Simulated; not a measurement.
**Al₂S (triplet): wB97M-V, B2PLYP, RPA-PBE over vertical spin and charge gaps and displaced geometries, cc-pVDZ**

Aim: run Al₂S (triplet) with these functionals over vertical spin and charge gaps and displaced geometries, and hold them against the top wave-function level at the same points.

Program: an electronic-structure code, Gaussian basis. Level of theory: cc-pVDZ, all electrons in the functionals, frozen cores in the correlation of double hybrids and RPA. These are calculated values, not measurements.

Plan: wB97M-V, B2PLYP, RPA-PBE, at charge 0, triplet; charge 0, singlet; charge 0, quintet; charge 1, doublet; charge 1, quartet; displaced geometry v1; displaced geometry v2 (not every functional at every point).

35 further runs of the same task are left out: 11 for a known fault of the program, 11 that didn't finish, 13 set aside as unsound or not needed. Runs told in other sessions of the task aren't counted.

## Step 1: The system

The geometry is a PBE0/def2-TZVP stationary point (not a proven minimum).

3 atoms, charge 0, spin multiplicity 3.

Atoms are counted from 1 here; the program's logs count them from 0.

Bond lengths: Al1–S2 2.194 Å, S2–Al3 2.166 Å. Angles: Al1–S2–Al3 180.0°.

As a file:

```tsv
atom	x (Å)	y (Å)	z (Å)
Al1	0.0000	0.0000	2.1847
S2	0.0000	0.0000	-0.0096
Al3	0.0000	0.0000	-2.1751
```

No dispersion term is added; wB97M-V holds VV10 nonlocal correlation.

The geometry shown and the zero of energy belong to the point charge 0, triplet. The yardstick, UCCSD(T), and other wave-function levels (R restricted, U unrestricted, valence and pair active spaces) come from earlier runs.

## Step 2: wB97M-V, charge 0, triplet

Input file in.yaml:

```yaml
crystal:
  periodic: [false, false, false]
  atoms:
    - {symbol: Al, position_ang: [0.000000, 0.000000, 2.184700]}
    - {symbol: S, position_ang: [0.000000, 0.000000, -0.009600]}
    - {symbol: Al, position_ang: [0.000000, 0.000000, -2.175100]}
basis:
  gaussian: {orbitals: cc-pVDZ}
magnetization: {spin_polarized: true, initial_magnetization: 2}
hamiltonian: {xc: {name: wB97M-V}}
output: {orbitals: {seedname: orbitals}}
```

Run with:

```sh
$ dft run in.yaml --threads 1 --pin off --events-out ev --progress --plain --max-ram 2393MiB
```

The log of the run, shortened:

```text
Functional definition: wB97M-V
  name "wB97M-V"
  cite "Mardirossian & Head-Gordon, J. Chem. Phys. 144, 214110 (2016) doi:10.1063/1.4952647"
  cite "Becke, J. Chem. Phys. 107, 8554 (1997) doi:10.1063/1.475007"
  cite "Vydrov & Van Voorhis, J. Chem. Phys. 133, 244103 (2010) doi:10.1063/1.3521275"
  # Of w^i u^j: cxij and so on, Table III.
[...]
  gx(w, u) = 1 - cx + cx01*u + cx10*w
  gss(w, u) = css00 + css04*u^4 + css10*w + css20*w^2 + css43*w^4*u^3
  gos(w, u) = cos00 + cos10*w + (cos20 + cos21*u)*w^2 + (cos60 + cos61*u)*w^6
[...]
      + integral(e_c_pw_mod_opposite_spin*gos(b97_w_opposite, b97_u_opposite)) + vv10(b, c)
556 factors; integrals over basis functions are off by at most 5.6e-4 eV
181 factors; integrals over basis functions are off by at most 2.5e-5 eV
[...]
mean field -24026.38449428 eV, -882.9533444963 hartree, gradient 3.8e-5 eV, S^2 2.006708; 2 other end points of the search recorded, 0 dependent functions left out
reference -24026.38453027 eV, -882.9533458191 hartree; 22, 20 occupied and 32, 34 virtual orbitals, 556 factors
Total energy: -24026.38453027 eV, -882.9533458191 hartree
```

Wall time 26 s (1 thread of Arm Neoverse V1, shared host); peak memory 0.25 GiB.

From the report: ⟨S²⟩ of the determinant 2.007 (pure triplet: 2.00).

## Step 3: wB97M-V, charge 0, singlet

Changes to in.yaml since step 2:

```diff
@@ -8,3 +8,2 @@
   gaussian: {orbitals: cc-pVDZ}
-magnetization: {spin_polarized: true, initial_magnetization: 2}
 hamiltonian: {xc: {name: wB97M-V}}
```

The command is unchanged.

The log of the run, shortened:

```text
Functional definition: wB97M-V
  name "wB97M-V"
  cite "Mardirossian & Head-Gordon, J. Chem. Phys. 144, 214110 (2016) doi:10.1063/1.4952647"
  cite "Becke, J. Chem. Phys. 107, 8554 (1997) doi:10.1063/1.475007"
  cite "Vydrov & Van Voorhis, J. Chem. Phys. 133, 244103 (2010) doi:10.1063/1.3521275"
  # Of w^i u^j: cxij and so on, Table III.
[...]
  gx(w, u) = 1 - cx + cx01*u + cx10*w
  gss(w, u) = css00 + css04*u^4 + css10*w + css20*w^2 + css43*w^4*u^3
  gos(w, u) = cos00 + cos10*w + (cos20 + cos21*u)*w^2 + (cos60 + cos61*u)*w^6
[...]
      + integral(e_c_pw_mod_opposite_spin*gos(b97_w_opposite, b97_u_opposite)) + vv10(b, c)
556 factors; integrals over basis functions are off by at most 5.6e-4 eV
181 factors; integrals over basis functions are off by at most 2.5e-5 eV
[...]
mean field -24029.36958170 eV, -883.0630444357 hartree, gradient 5.7e-6 eV, S^2 0.000000; 0 other end points of the search recorded, 0 dependent functions left out
reference -24029.36962106 eV, -883.0630458824 hartree; 21, 21 occupied and 33, 33 virtual orbitals, 556 factors
Total energy: -24029.36962106 eV, -883.0630458824 hartree
```

Wall time 8 s (1 thread of Arm Neoverse V1, shared host).

From charge 0, triplet: -68.8 kcal/mol.

## Step 4: wB97M-V, charge 0, quintet

Changes to in.yaml since step 3:

```diff
@@ -8,2 +8,3 @@
   gaussian: {orbitals: cc-pVDZ}
+magnetization: {spin_polarized: true, initial_magnetization: 4}
 hamiltonian: {xc: {name: wB97M-V}}
```

Launched as before.

The log of the run, shortened:

```text
Functional definition: wB97M-V
  name "wB97M-V"
  cite "Mardirossian & Head-Gordon, J. Chem. Phys. 144, 214110 (2016) doi:10.1063/1.4952647"
  cite "Becke, J. Chem. Phys. 107, 8554 (1997) doi:10.1063/1.475007"
  cite "Vydrov & Van Voorhis, J. Chem. Phys. 133, 244103 (2010) doi:10.1063/1.3521275"
  # Of w^i u^j: cxij and so on, Table III.
[...]
  gx(w, u) = 1 - cx + cx01*u + cx10*w
  gss(w, u) = css00 + css04*u^4 + css10*w + css20*w^2 + css43*w^4*u^3
  gos(w, u) = cos00 + cos10*w + (cos20 + cos21*u)*w^2 + (cos60 + cos61*u)*w^6
[...]
      + integral(e_c_pw_mod_opposite_spin*gos(b97_w_opposite, b97_u_opposite)) + vv10(b, c)
556 factors; integrals over basis functions are off by at most 5.6e-4 eV
181 factors; integrals over basis functions are off by at most 2.5e-5 eV
[...]
mean field -24023.01679024 eV, -882.8295836558 hartree, gradient 3.3e-6 eV, S^2 6.031381; 6 other end points of the search recorded, 0 dependent functions left out
reference -24023.01682283 eV, -882.8295848534 hartree; 23, 19 occupied and 31, 35 virtual orbitals, 556 factors
Total energy: -24023.01682283 eV, -882.8295848534 hartree
```

Run time: 40 s. Hardware: 1 thread of Arm Neoverse V1, shared host; peak memory 0.26 GiB.

From the report: ⟨S²⟩ of the determinant 6.031 (pure quintet: 6.00).

From charge 0, triplet: +77.7 kcal/mol.

## Step 5: wB97M-V, charge 1, doublet

Changes to in.yaml since step 4:

```diff
@@ -8,4 +8,5 @@
   gaussian: {orbitals: cc-pVDZ}
-magnetization: {spin_polarized: true, initial_magnetization: 4}
+total_charge: 1
+magnetization: {spin_polarized: true, initial_magnetization: 1}
 hamiltonian: {xc: {name: wB97M-V}}
-output: {orbitals: {seedname: orbitals}}
+output: {forces: true, orbitals: {seedname: orbitals}}
```

Launched as before.

The log of the run, shortened:

```text
Functional definition: wB97M-V
  name "wB97M-V"
  cite "Mardirossian & Head-Gordon, J. Chem. Phys. 144, 214110 (2016) doi:10.1063/1.4952647"
  cite "Becke, J. Chem. Phys. 107, 8554 (1997) doi:10.1063/1.475007"
  cite "Vydrov & Van Voorhis, J. Chem. Phys. 133, 244103 (2010) doi:10.1063/1.3521275"
  # Of w^i u^j: cxij and so on, Table III.
[...]
  gx(w, u) = 1 - cx + cx01*u + cx10*w
  gss(w, u) = css00 + css04*u^4 + css10*w + css20*w^2 + css43*w^4*u^3
  gos(w, u) = cos00 + cos10*w + (cos20 + cos21*u)*w^2 + (cos60 + cos61*u)*w^6
[...]
      + integral(e_c_pw_mod_opposite_spin*gos(b97_w_opposite, b97_u_opposite)) + vv10(b, c)
556 factors; integrals over basis functions are off by at most 5.6e-4 eV
181 factors; integrals over basis functions are off by at most 2.5e-5 eV
[...]
mean field -24021.45373313 eV, -882.7721423665 hartree, gradient 2.3e-5 eV, S^2 0.765360; 3 other end points of the search recorded, 0 dependent functions left out
[...]
reference -24021.45377530 eV, -882.7721439162 hartree; 21, 20 occupied and 33, 34 virtual orbitals, 556 factors
Total energy: -24021.45377530 eV, -882.7721439162 hartree
Atom 0 at     0.000000     0.000000     2.184700 Å, force     0.000000    -0.000000     0.883777 eV/Å
Atom 1 at     0.000000     0.000000    -0.009600 Å, force     0.000000    -0.000000    -0.020262 eV/Å
Atom 2 at     0.000000     0.000000    -2.175100 Å, force    -0.000000     0.000000    -0.863515 eV/Å
Dipole moment:     0.000000     0.000000    -0.060096 e Å
```

Run time: 17 s. Hardware: 1 thread of Arm Neoverse V1, shared host; peak memory 0.25 GiB.

From the report: ⟨S²⟩ of the determinant 0.765 (pure doublet: 0.75).

From charge 0, triplet: +113.7 kcal/mol.

## Step 6: wB97M-V, charge 1, quartet

Changes to in.yaml since step 5:

```diff
@@ -9,3 +9,3 @@
 total_charge: 1
-magnetization: {spin_polarized: true, initial_magnetization: 1}
+magnetization: {spin_polarized: true, initial_magnetization: 3}
 hamiltonian: {xc: {name: wB97M-V}}
```

The command is unchanged.

The log of the run, shortened:

```text
Functional definition: wB97M-V
  name "wB97M-V"
  cite "Mardirossian & Head-Gordon, J. Chem. Phys. 144, 214110 (2016) doi:10.1063/1.4952647"
  cite "Becke, J. Chem. Phys. 107, 8554 (1997) doi:10.1063/1.475007"
  cite "Vydrov & Van Voorhis, J. Chem. Phys. 133, 244103 (2010) doi:10.1063/1.3521275"
  # Of w^i u^j: cxij and so on, Table III.
[...]
  gx(w, u) = 1 - cx + cx01*u + cx10*w
  gss(w, u) = css00 + css04*u^4 + css10*w + css20*w^2 + css43*w^4*u^3
  gos(w, u) = cos00 + cos10*w + (cos20 + cos21*u)*w^2 + (cos60 + cos61*u)*w^6
[...]
      + integral(e_c_pw_mod_opposite_spin*gos(b97_w_opposite, b97_u_opposite)) + vv10(b, c)
556 factors; integrals over basis functions are off by at most 5.6e-4 eV
181 factors; integrals over basis functions are off by at most 2.5e-5 eV
[...]
mean field -24017.68161744 eV, -882.6335196717 hartree, gradient 3.3e-5 eV, S^2 3.770198; 4 other end points of the search recorded, 0 dependent functions left out
[...]
reference -24017.68165565 eV, -882.6335210756 hartree; 22, 19 occupied and 32, 35 virtual orbitals, 556 factors
Total energy: -24017.68165565 eV, -882.6335210756 hartree
Atom 0 at     0.000000     0.000000     2.184700 Å, force     0.000000     0.000000    -0.922574 eV/Å
Atom 1 at     0.000000     0.000000    -0.009600 Å, force    -0.000000    -0.000000     0.061789 eV/Å
Atom 2 at     0.000000     0.000000    -2.175100 Å, force    -0.000000    -0.000000     0.860785 eV/Å
Dipole moment:     0.000000     0.000000    -0.067138 e Å
```

Run time: 20 s. Hardware: 1 thread of Arm Neoverse V1, shared host; peak memory 0.25 GiB.

From the report: ⟨S²⟩ of the determinant 3.770 (pure quartet: 3.75).

From charge 0, triplet: +200.7 kcal/mol.

## Step 7: B2PLYP, charge 0, triplet

Input file in.yaml:

```yaml
crystal:
  periodic: [false, false, false]
  atoms:
    - {symbol: Al, position_ang: [0.000000, 0.000000, 2.184700]}
    - {symbol: S, position_ang: [0.000000, 0.000000, -0.009600]}
    - {symbol: Al, position_ang: [0.000000, 0.000000, -2.175100]}
basis:
  gaussian: {orbitals: cc-pVDZ}
magnetization: {spin_polarized: true, initial_magnetization: 2}
hamiltonian: {xc: {name: B2PLYP}}
correlation: {electrons: outside_noble_gas}
```

The command is unchanged.

The log of the run, shortened:

```text
Functional definition: B2PLYP
  name "B2PLYP"
  cite "Grimme, J. Chem. Phys. 124, 034108 (2006) doi:10.1063/1.2148954"
  cite "Becke, Phys. Rev. A 38, 3098 (1988) doi:10.1103/PhysRevA.38.3098"
  cite "Lee, Yang & Parr, Phys. Rev. B 37, 785 (1988) doi:10.1103/PhysRevB.37.785"
[...]
556 factors; integrals over basis functions are off by at most 5.6e-4 eV
[...]
mean field -24015.59732276 eV, -882.5569232550 hartree, gradient 2.8e-6 eV, S^2 2.008304; 2 other end points of the search recorded, 0 dependent functions left out
15 core orbitals not correlated: weight in the atoms' cores, before any rotation towards them, 1.000 or more for the frozen orbitals, at most 0.000 for the correlated occupied ones
reference -24015.59745116 eV, -882.5569279737 hartree; 7, 5 occupied and 32, 34 virtual orbitals, 556 factors
second order -7.25613389 eV of doubles, -0.00000000 eV of singles
Total energy: -24017.55660731 eV, -882.6289256342 hartree
```

Run time: 7.5 s. Hardware: 1 thread of Arm Neoverse V1, shared host.

From the report: ⟨S²⟩ of the determinant 2.008 (pure triplet: 2.00).

## Step 8: B2PLYP, charge 0, singlet

Changes to in.yaml since step 7:

```diff
@@ -8,3 +8,2 @@
   gaussian: {orbitals: cc-pVDZ}
-magnetization: {spin_polarized: true, initial_magnetization: 2}
 hamiltonian: {xc: {name: B2PLYP}}
```

Launched as before.

The log of the run, shortened:

```text
Functional definition: B2PLYP
  name "B2PLYP"
  cite "Grimme, J. Chem. Phys. 124, 034108 (2006) doi:10.1063/1.2148954"
  cite "Becke, Phys. Rev. A 38, 3098 (1988) doi:10.1103/PhysRevA.38.3098"
  cite "Lee, Yang & Parr, Phys. Rev. B 37, 785 (1988) doi:10.1103/PhysRevB.37.785"
[...]
556 factors; integrals over basis functions are off by at most 5.6e-4 eV
[...]
mean field -24018.12535912 eV, -882.6498268777 hartree, gradient 1.0e-6 eV, S^2 0.000000; 0 other end points of the search recorded, 0 dependent functions left out
15 core orbitals not correlated: weight in the atoms' cores, before any rotation towards them, 1.000 or more for the frozen orbitals, at most 0.000 for the correlated occupied ones
reference -24018.12549146 eV, -882.6498317408 hartree; 6, 6 occupied and 33, 33 virtual orbitals, 556 factors
second order -7.62004994 eV of doubles, -0.00000000 eV of singles
Total energy: -24020.18290494 eV, -882.7254402918 hartree
```

It took 2.2 s on 1 thread of Arm Neoverse V1, shared host.

From charge 0, triplet: -60.6 kcal/mol.

## Step 9: B2PLYP, charge 0, quintet

Changes to in.yaml since step 8:

```diff
@@ -8,2 +8,3 @@
   gaussian: {orbitals: cc-pVDZ}
+magnetization: {spin_polarized: true, initial_magnetization: 4}
 hamiltonian: {xc: {name: B2PLYP}}
```

The command is unchanged.

The log of the run, shortened:

```text
Functional definition: B2PLYP
  name "B2PLYP"
  cite "Grimme, J. Chem. Phys. 124, 034108 (2006) doi:10.1063/1.2148954"
  cite "Becke, Phys. Rev. A 38, 3098 (1988) doi:10.1103/PhysRevA.38.3098"
  cite "Lee, Yang & Parr, Phys. Rev. B 37, 785 (1988) doi:10.1103/PhysRevB.37.785"
[...]
556 factors; integrals over basis functions are off by at most 5.6e-4 eV
[...]
mean field -24012.74353948 eV, -882.4520486536 hartree, gradient 2.4e-6 eV, S^2 6.026969; 10 other end points of the search recorded, 0 dependent functions left out
15 core orbitals not correlated: weight in the atoms' cores, before any rotation towards them, 1.000 or more for the frozen orbitals, at most 0.000 for the correlated occupied ones
reference -24012.74365777 eV, -882.4520530008 hartree; 8, 4 occupied and 31, 35 virtual orbitals, 556 factors
second order -6.64179015 eV of doubles, -0.00000000 eV of singles
Total energy: -24014.53694111 eV, -882.5179549481 hartree
```

Wall time 20 s (1 thread of Arm Neoverse V1, shared host).

From the report: ⟨S²⟩ of the determinant 6.027 (pure quintet: 6.00).

From charge 0, triplet: +69.6 kcal/mol.

## Step 10: B2PLYP, charge 1, doublet

Changes to in.yaml since step 9:

```diff
@@ -8,3 +8,4 @@
   gaussian: {orbitals: cc-pVDZ}
-magnetization: {spin_polarized: true, initial_magnetization: 4}
+total_charge: 1
+magnetization: {spin_polarized: true, initial_magnetization: 1}
 hamiltonian: {xc: {name: B2PLYP}}
```

Launched as before.

The log of the run, shortened:

```text
Functional definition: B2PLYP
  name "B2PLYP"
  cite "Grimme, J. Chem. Phys. 124, 034108 (2006) doi:10.1063/1.2148954"
  cite "Becke, Phys. Rev. A 38, 3098 (1988) doi:10.1103/PhysRevA.38.3098"
  cite "Lee, Yang & Parr, Phys. Rev. B 37, 785 (1988) doi:10.1103/PhysRevB.37.785"
[...]
556 factors; integrals over basis functions are off by at most 5.6e-4 eV
[...]
mean field -24010.57958717 eV, -882.3725248731 hartree, gradient 5.2e-6 eV, S^2 0.778348; 6 other end points of the search recorded, 0 dependent functions left out
15 core orbitals not correlated: weight in the atoms' cores, before any rotation towards them, 1.000 or more for the frozen orbitals, at most 0.000 for the correlated occupied ones
reference -24010.57972605 eV, -882.3725299770 hartree; 6, 5 occupied and 33, 34 virtual orbitals, 556 factors
second order -7.20313196 eV of doubles, -0.00000000 eV of singles
Total energy: -24012.52457168 eV, -882.4440017356 hartree
```

It took 7 s on 1 thread of Arm Neoverse V1, shared host.

From the report: ⟨S²⟩ of the determinant 0.778 (pure doublet: 0.75).

From charge 0, triplet: +116.0 kcal/mol.

## Step 11: B2PLYP, charge 1, quartet

Changes to in.yaml since step 10:

```diff
@@ -9,3 +9,3 @@
 total_charge: 1
-magnetization: {spin_polarized: true, initial_magnetization: 1}
+magnetization: {spin_polarized: true, initial_magnetization: 3}
 hamiltonian: {xc: {name: B2PLYP}}
```

The command is unchanged.

The log of the run, shortened:

```text
Functional definition: B2PLYP
  name "B2PLYP"
  cite "Grimme, J. Chem. Phys. 124, 034108 (2006) doi:10.1063/1.2148954"
  cite "Becke, Phys. Rev. A 38, 3098 (1988) doi:10.1103/PhysRevA.38.3098"
  cite "Lee, Yang & Parr, Phys. Rev. B 37, 785 (1988) doi:10.1103/PhysRevB.37.785"
[...]
556 factors; integrals over basis functions are off by at most 5.6e-4 eV
[...]
mean field -24007.36747410 eV, -882.2544818950 hartree, gradient 4.2e-6 eV, S^2 3.781748; 6 other end points of the search recorded, 0 dependent functions left out
15 core orbitals not correlated: weight in the atoms' cores, before any rotation towards them, 1.000 or more for the frozen orbitals, at most 0.000 for the correlated occupied ones
reference -24007.36760439 eV, -882.2544866830 hartree; 7, 4 occupied and 32, 35 virtual orbitals, 556 factors
second order -6.44688997 eV of doubles, -0.00000000 eV of singles
Total energy: -24009.10826468 eV, -882.3184547688 hartree
```

It took 11 s on 1 thread of Arm Neoverse V1, shared host.

From the report: ⟨S²⟩ of the determinant 3.782 (pure quartet: 3.75).

From charge 0, triplet: +194.8 kcal/mol.

## Step 12: B2PLYP, displaced geometry v1

Input file in.yaml:

```yaml
crystal:
  periodic: [false, false, false]
  atoms:
    - {symbol: Al, position_ang: [-0.015433, -0.009008, 2.206340]}
    - {symbol: S, position_ang: [-0.016266, -0.025151, 0.000887]}
    - {symbol: Al, position_ang: [0.031698, 0.034159, -2.207227]}
basis:
  gaussian: {orbitals: cc-pVDZ}
magnetization: {spin_polarized: true, initial_magnetization: 2}
hamiltonian: {xc: {name: B2PLYP}}
correlation: {electrons: outside_noble_gas}
```

Same command.

The log of the run, shortened:

```text
Functional definition: B2PLYP
  name "B2PLYP"
  cite "Grimme, J. Chem. Phys. 124, 034108 (2006) doi:10.1063/1.2148954"
  cite "Becke, Phys. Rev. A 38, 3098 (1988) doi:10.1103/PhysRevA.38.3098"
  cite "Lee, Yang & Parr, Phys. Rev. B 37, 785 (1988) doi:10.1103/PhysRevB.37.785"
[...]
556 factors; integrals over basis functions are off by at most 5.3e-4 eV
[...]
mean field -24015.61378389 eV, -882.5575281904 hartree, gradient 2.1e-6 eV, S^2 2.008794; 10 other end points of the search recorded, 0 dependent functions left out
15 core orbitals not correlated: weight in the atoms' cores, before any rotation towards them, 1.000 or more for the frozen orbitals, at most 0.000 for the correlated occupied ones
reference -24015.61391263 eV, -882.5575329212 hartree; 7, 5 occupied and 32, 34 virtual orbitals, 556 factors
second order -7.26689074 eV of doubles, -0.00000000 eV of singles
Total energy: -24017.57597312 eV, -882.6296373146 hartree
```

It took 1.9 min on 1 thread of Arm Neoverse V1, shared host.

From the report: ⟨S²⟩ of the determinant 2.009 (pure triplet: 2.00).

From charge 0, triplet: -0.4 kcal/mol.

## Step 13: B2PLYP, displaced geometry v2

Input file in.yaml:

```yaml
crystal:
  periodic: [false, false, false]
  atoms:
    - {symbol: Al, position_ang: [0.084376, 0.005225, 2.179698]}
    - {symbol: S, position_ang: [-0.080498, 0.013599, -0.003009]}
    - {symbol: Al, position_ang: [-0.003878, -0.018825, -2.176689]}
basis:
  gaussian: {orbitals: cc-pVDZ}
magnetization: {spin_polarized: true, initial_magnetization: 2}
hamiltonian: {xc: {name: B2PLYP}}
correlation: {electrons: outside_noble_gas}
```

Launched as before.

The log of the run, shortened:

```text
Functional definition: B2PLYP
  name "B2PLYP"
  cite "Grimme, J. Chem. Phys. 124, 034108 (2006) doi:10.1063/1.2148954"
  cite "Becke, Phys. Rev. A 38, 3098 (1988) doi:10.1103/PhysRevA.38.3098"
  cite "Lee, Yang & Parr, Phys. Rev. B 37, 785 (1988) doi:10.1103/PhysRevB.37.785"
[...]
556 factors; integrals over basis functions are off by at most 5.5e-4 eV
[...]
mean field -24015.60141046 eV, -882.5570734751 hartree, gradient 3.4e-11 eV, S^2 2.008463; 4 other end points of the search recorded, 0 dependent functions left out
15 core orbitals not correlated: weight in the atoms' cores, before any rotation towards them, 1.000 or more for the frozen orbitals, at most 0.000 for the correlated occupied ones
reference -24015.60153918 eV, -882.5570782055 hartree; 7, 5 occupied and 32, 34 virtual orbitals, 556 factors
second order -7.25535002 eV of doubles, -0.00000000 eV of singles
Total energy: -24017.56048368 eV, -882.6290680882 hartree
```

It took 50 s on 1 thread of Arm Neoverse V1, shared host.

From the report: ⟨S²⟩ of the determinant 2.008 (pure triplet: 2.00).

From charge 0, triplet: -0.1 kcal/mol.

## Step 14: RPA-PBE, charge 0, triplet

Input file in.yaml:

```yaml
crystal:
  periodic: [false, false, false]
  atoms:
    - {symbol: Al, position_ang: [0.000000, 0.000000, 2.184700]}
    - {symbol: S, position_ang: [0.000000, 0.000000, -0.009600]}
    - {symbol: Al, position_ang: [0.000000, 0.000000, -2.175100]}
basis:
  gaussian: {orbitals: cc-pVDZ}
magnetization: {spin_polarized: true, initial_magnetization: 2}
hamiltonian: {xc: {name: PBE}}
correlation: {method: rpa, electrons: outside_noble_gas}
```

Launched as before.

The log of the run, shortened:

```text
Functional definition: PBE
  name "PBE"
  cite "Perdew, Burke & Ernzerhof, Phys. Rev. Lett. 77, 3865 (1996) doi:10.1103/PhysRevLett.77.3865"
  parent pbe
[...]
556 factors; integrals over basis functions are off by at most 5.6e-4 eV
[...]
mean field -24016.11845246 eV, -882.5760744182 hartree, gradient 5.0e-6 eV, S^2 2.009441; 7 other end points of the search recorded, 0 dependent functions left out
15 core orbitals not correlated: weight in the atoms' cores, before any rotation towards them, 1.000 or more for the frozen orbitals, at most 0.000 for the correlated occupied ones
reference -23981.32376815 eV, -881.2973933543 hartree; 7, 5 occupied and 32, 34 virtual orbitals, 556 factors
Total energy: -23992.55759605 eV, -881.7102289150 hartree
```

Run time: 12 s. Hardware: 1 thread of Arm Neoverse V1, shared host.

From the report: ⟨S²⟩ of the determinant 2.009 (pure triplet: 2.00).

(Continued in part 2 of 2.)
